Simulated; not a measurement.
In the unnamed program at the HSE06 level (PAW), KNbO$_{3}$ in the cubic perovskite structure (Pm-3m) relaxes to a = 3.981 Å. K has 12 nearest neighbours from 2.82 Å (cuboctahedral); Nb has 6 nearest neighbours from 1.99 Å (octahedral).

The Kohn–Sham gap is 2.85 eV (indirect). The valence maximum lies at R and the conduction minimum at Γ. Gap from HSE06 with spin–orbit coupling: 2.80 eV (at the special points and the edges found without it).

The bulk modulus is 202 GPa. Bader charges are K +0.84, Nb +2.96, O -1.27 e.

Measured, for comparison: a (Å) 4.020 [high temperature; as given in Yubo Zhang, Jianwei Sun, John P. Perdew et al., Physical review. B. (2017), arXiv:1702.04817] against 3.981. The calculation is for a static lattice.

This is a known high-temperature phase of the composition, computed here at zero pressure and temperature. The cell was relaxed with HSE06 under the symmetry of its start; whether a distortion lowers the energy is not shown. No spin polarisation was allowed. The hybrid was solved on a coarse mesh, the path and, where they were found, the r²SCAN edge points; its band edges are the extreme levels among these. Scalar-relativistic: spin–orbit coupling is off unless named, which matters more the heavier the elements.

Potentials: the later of the program's two PAW sets.
